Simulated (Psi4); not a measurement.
# C2H4O (acetaldehyde) at M06-2X/def2-SVPD

What is the vertical electron affinity of C2H4O (acetaldehyde) at M06-2X/def2-SVPD? 

Program for the calculation: Psi4 1.11.

2 further runs of the same task are left out: 2 set aside as unsound or not needed.

**Measured values to compare with.**

From NIST CCCBDB, for the gas: dipole moment 2.69 D.

The runs below are set against these values where they give the same quantity.

### Step 1. Starting point

C2H4O has 7 atoms, charge 0, and is taken as a singlet. As SMILES, `CC=O`. Geometry: relaxed at PBE0-D4/def2-TZVP.

Bond lengths: C1–C2 1.494 Å, C2–O3 1.200 Å, C1–H4 1.095 Å, C1–H5 1.089 Å, C1–H6 1.095 Å, C2–H7 1.113 Å. Angles: C1–C2–O3 124.8°, C1–C2–H7 115.0°, O3–C2–H7 120.2°, C2–C1–H4 109.4°, C2–C1–H5 110.9°, C2–C1–H6 109.4°, H4–C1–H5 110.2°, H4–C1–H6 106.5°, H5–C1–H6 110.2°.

### Step 2. Energy and forces at M06-2X/def2-SVPD

File input.json:

```json
{
 "schema_name": "qcschema_input",
 "schema_version": 1,
 "molecule": {
  "schema_name": "qcschema_molecule",
  "schema_version": 2,
  "symbols": ["C", "C", "O", "H", "H", "H", "H"],
  "geometry": [-0.9446174, 0.60278484, -0.48411004, 1.26226146, -0.7996754, 0.58180888, 2.94653656, -1.68743094, -0.64955556, -2.6965258, -0.3422483, 0.0786693, -0.82403397, 0.71461883, -2.53548334, -1.01168378, 2.50201629, 0.33279967, 1.26806292, -0.99006531, 2.67590888],
  "molecular_charge": 0,
  "molecular_multiplicity": 1,
  "fix_symmetry": "c1",
  "fix_com": true,
  "fix_orientation": true
 },
 "driver": "gradient",
 "model": {
  "method": "m06-2x",
  "basis": "def2-SVPD"
 },
 "keywords": {
  "puream": true,
  "e_convergence": 1e-09,
  "d_convergence": 1e-08,
  "scf_type": "pk",
  "dft_radial_points": 99,
  "dft_spherical_points": 590
 }
}
```

Run with:

```
$ psi4 --qcschema input.json -n 1 --memory 2200MB
```

stdout:

```text
[...]
  Running in c1 symmetry.
[...]
  Nuclear repulsion =   69.998184096392080
[...]
  Multiplicity = 1
[...]
  Nalpha       = 12
  Nbeta        = 12
[...]
    Number of basis functions: 95
[...]
   @RKS iter   1:  -153.48375286833200   -3.62894e-01   6.25010e-03 DIIS/ADIIS
[...]
   @RKS iter  11:  -153.64881308843499   -7.50333e-12   3.08224e-09 DIIS
[...]
    Orbital Energies [Eh]
    ---------------------
    Doubly Occupied:
       1A    -19.645177     2A    -10.652489     3A    -10.566362
       4A     -1.168395     5A     -0.848110     6A     -0.662949
       7A     -0.565431     8A     -0.522079     9A     -0.521973
      10A     -0.470168    11A     -0.439560    12A     -0.336153
[...]
  @RKS Final Energy:  -153.64881308843499
   => Energetics <=
    Nuclear Repulsion Energy =             69.9981840963920803
    One-Electron Energy =                -346.2694925825882706
    Two-Electron Energy =                 132.6418357038139106
    DFT Exchange-Correlation Energy =     -10.0193403060527295
    Empirical Dispersion Energy =           0.0000000000000000
    VV10 Nonlocal Energy =                  0.0000000000000000
    Total Energy =                       -153.6488130884349914
[...]
 Multipole Moments:
 ------------------------------------------------------------------------------------
     Multipole            Electronic (a.u.)      Nuclear  (a.u.)        Total (a.u.)
 ------------------------------------------------------------------------------------
 L = 1.  Multiply by 2.5417464519 to convert [e a0] to [Debye]
 Dipole X            :        -23.1443989           22.2139762           -0.9304227
 Dipole Y            :         13.3070219          -12.7964694            0.5105525
 Dipole Z            :          4.5130144           -4.0583569            0.4546575
 Magnitude           :                                                    1.1545838
[...]
  -Total Gradient:
     Atom            X                  Y                   Z
    ------   -----------------  -----------------  -----------------
       1        0.001048649813    -0.000702123460     0.000964466481
       2        0.000101761713     0.000099749844    -0.001794898069
       3       -0.002016053591     0.001037988965     0.001754337030
       4        0.002630548676     0.001855736370    -0.000979541152
       5       -0.000642825286     0.000051320531     0.003680505288
       6       -0.000268062651    -0.003046413223    -0.001417498431
       7       -0.000870176376     0.000712897591    -0.002202851764
[...]
```

The result, in JSON:

```text
{
 "driver": "gradient",
 "model": {
  "method": "m06-2x",
  "basis": "def2-SVPD"
 },
 "success": true,
 "return_result": [0.0010486498129672686, -0.0007021234600164544, 0.0009644664805794033, 0.00010176171294440373, 9.97498439033219e-05, -0.0017948980694260513, -0.0020160535905954513, 0.0010379889652294139, 0.0017543370295263483, 0.0026305486762204233, 0.001855736370474259, -0.0009795411524707656, -0.000642825286401273, 5.1320530645977344e-05, 0.003680505287677549, -0.00026806265118463, -0.0030464132225395124, -0.0014174984305572597, -0.0008701763755844718, 0.0007128975906642264, -0.002202851764100733],
 "properties": {
  "calcinfo_nbasis": 95,
  "calcinfo_nmo": 95,
  "calcinfo_nalpha": 12,
  "calcinfo_nbeta": 12,
  "calcinfo_natom": 7,
  "nuclear_repulsion_energy": 69.99818409639208,
  "return_energy": -153.648813088435,
  "return_gradient": [0.0010486498129672686, -0.0007021234600164544, 0.0009644664805794033, 0.00010176171294440373, 9.97498439033219e-05, -0.0017948980694260513, -0.0020160535905954513, 0.0010379889652294139, 0.0017543370295263483, 0.0026305486762204233, 0.001855736370474259, -0.0009795411524707656, -0.000642825286401273, 5.1320530645977344e-05, 0.003680505287677549, -0.00026806265118463, -0.0030464132225395124, -0.0014174984305572597, -0.0008701763755844718, 0.0007128975906642264, -0.002202851764100733],
  "scf_one_electron_energy": -346.26949258258827,
  "scf_two_electron_energy": 132.6418357038139,
  "scf_xc_energy": -10.01934030605273,
  "scf_dipole_moment": [-0.9304227012378874, 0.5105525432990365, 0.45465747339547846],
  "scf_total_energy": -153.648813088435,
  "scf_total_gradient": [0.0010486498129672686, -0.0007021234600164544, 0.0009644664805794033, 0.00010176171294440373, 9.97498439033219e-05, -0.0017948980694260513, -0.0020160535905954513, 0.0010379889652294139, 0.0017543370295263483, 0.0026305486762204233, 0.001855736370474259, -0.0009795411524707656, -0.000642825286401273, 5.1320530645977344e-05, 0.003680505287677549, -0.00026806265118463, -0.0030464132225395124, -0.0014174984305572597, -0.0008701763755844718, 0.0007128975906642264, -0.002202851764100733],
  "scf_iterations": 11
 }
}
```

It took 50 s on 1 thread of AMD EPYC 7R43 (Zen 3), shared host; peak memory 1.2 GiB.

### Step 3. The doublet anion: the energy at UM06-2X/def2-SVPD

File job.in:

```
memory 2.2 GB

molecule {
  -1 2
  C
  C 1 1.494248
  O 2 1.199862 1 124.75083
  H 1 1.094641 2 109.40858 3 121.81786
  H 1 1.089023 4 110.221 2 122.25483
  H 1 1.094632 5 110.22213 4 -117.31307
  H 2 1.112725 3 120.2211 1 -179.99904
  symmetry c1
  no_reorient
  no_com
}

set {
  reference            uks
  puream               true
  e_convergence        1e-09
  d_convergence        1e-08
  scf_type             pk
  dft_radial_points    99
  dft_spherical_points 590
  maxiter              100
}

e_tot, wfn = energy('m06-2x/def2-SVPD', return_wfn=True)
oeprop(wfn, 'LOWDIN_CHARGES', 'MULLIKEN_CHARGES', 'DIPOLE')
print_variables()
```

Run with:

```
$ psi4 -n 1 job.in job.out
```

job.out (excerpt; [...] marks lines left out):

```text
[...]
  Running in c1 symmetry.
[...]
  Nuclear repulsion =   69.998185879782767
[...]
  Multiplicity = 2
[...]
  Nalpha       = 13
  Nbeta        = 12
[...]
    Number of basis functions: 95
[...]
   @UKS iter   1:  -153.25692359360420   -1.36064e-01   8.27265e-03 ADIIS/DIIS
[...]
   @UKS iter  15:  -153.58731564031166   -7.78755e-12   5.23385e-09 DIIS
[...]
   @S^2 Observed:                7.549264658E-01
[...]
  @UKS Final Energy:  -153.58731564031166
   => Energetics <=
    Nuclear Repulsion Energy =             69.9981858797827670
    One-Electron Energy =                -352.7418269494750120
    Two-Electron Energy =                 139.3251248666957167
    DFT Exchange-Correlation Energy =     -10.1687994373151653
    Empirical Dispersion Energy =           0.0000000000000000
    VV10 Nonlocal Energy =                  0.0000000000000000
    Total Energy =                       -153.5873156403116582
[...]
 Multipole Moments:
 ------------------------------------------------------------------------------------
     Multipole            Electronic (a.u.)      Nuclear  (a.u.)        Total (a.u.)
 ------------------------------------------------------------------------------------
 L = 1.  Multiply by 2.5417464519 to convert [e a0] to [Debye]
 Dipole X            :          0.0000080            0.0000083            0.0000162
 Dipole Y            :         -1.9708783            2.2596124            0.2887341
 Dipole Z            :          2.8864546           -3.7676979           -0.8812433
 Magnitude           :                                                    0.9273387
[...]
  Mulliken Charges: (a.u.)
   Center  Symbol    Alpha    Beta     Spin     Total
       1     C     2.84052  2.84591 -0.00540  0.31357
       2     C     3.40276  2.81992  0.58284 -0.22268
       3     O     4.41908  4.13941  0.27967 -0.55849
       4     H     0.55248  0.50396  0.04853 -0.05644
       5     H     0.54180  0.54962 -0.00782 -0.09142
       6     H     0.55248  0.50397  0.04852 -0.05645
       7     H     0.69087  0.63721  0.05366 -0.32809
   Total alpha = 13.00000, Total beta = 12.00000, Total charge = -1.00000
  Lowdin Charges: (a.u.)
[...]
```

Run time: 1.7 min. Hardware: 1 thread of AMD EPYC 7R43 (Zen 3), shared host; peak memory 1.2 GiB.

### Step 4. Results

At M06-2X/def2-SVPD:

| quantity | value |
| --- | --- |
| singlet C2H4O: total energy | -153.64881 Eh |
| singlet C2H4O: dipole moment | 2.93 D |
| singlet C2H4O: HOMO energy | -9.15 eV |
| singlet C2H4O: LUMO energy | 0.39 eV |
| singlet C2H4O: HOMO–LUMO gap | 9.54 eV |
| singlet C2H4O: largest force on an atom | 0.192 eV/Å |
| doublet anion: total energy | -153.58732 Eh |
| doublet anion: HOMO energy (highest over α and β) | 2.83 eV |
| doublet anion: LUMO energy (lowest over α and β) | 5.49 eV |
| doublet anion: ⟨S²⟩ | 0.755 |
| vertical electron affinity (to the doublet anion) | -1.673 eV |

What this shows: The anion lies 1.67 eV (161 kJ/mol) above the neutral: the electron isn't bound at this level, and such a value depends on the basis. At M06-2X/def2-SVPD: Experiment gives 2.69 D for the dipole moment (NIST CCCBDB), so the computed value is 0.24 D (9 %) too high. The HOMO (doublet anion) lies at positive energy, 2.83 eV; only total energies tell whether the electron is bound.
